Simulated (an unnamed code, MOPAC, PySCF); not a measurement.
Zinc-blende InAs, bulk modulus

Reference value: 58.6 GPa (measured, 0 K value with the zero-point phonon effect removed; as tabulated in Mejia-Rodriguez and Trickey (2018), arXiv:1807.09216).

Put these levels in order of the bulk modulus that they give for zinc-blende InAs, smallest first: MP2 (PySCF), PBE (unnamed code), PM6 semi-empirical Hartree-Fock (MOPAC), r²SCAN0 (unnamed code).

PBE (48.5 GPa), MP2 (59.8 ± 1.8 GPa), r²SCAN0 (64.2 GPa), PM6 semi-empirical Hartree-Fock (MOPAC) (130 GPa)

Unless a cell is named, each level is at its own relaxed cell (PM6 semi-empirical Hartree-Fock (MOPAC) 26.68, PBE 29.60, r²SCAN0 27.89, MP2 29.14 Å³/atom).

Errors against the reference: PM6 semi-empirical Hartree-Fock (MOPAC) +122 %, PBE -17.2 %, r²SCAN0 +9.6 %, MP2 +2.0 %.

A ± on a computed value is a rough bar: the spread of its extrapolation, a floor set from checks against published values, or a statistical error. PM6 semi-empirical Hartree-Fock (MOPAC): the method was fitted mainly to molecules. PM6 semi-empirical Hartree-Fock (MOPAC): the run uses a supercell at the zone centre in place of a k mesh. Each level is taken at its own relaxed cell. K meshes differ between the levels. MP2 leaves the In 4d shell out of the correlation, and its difference from the reference is within its bar. The unnamed code's density-functional and Hartree–Fock values are scalar-relativistic unless marked +SOC, with PAW data made under PBE.

Differences are worked out from the printed values.
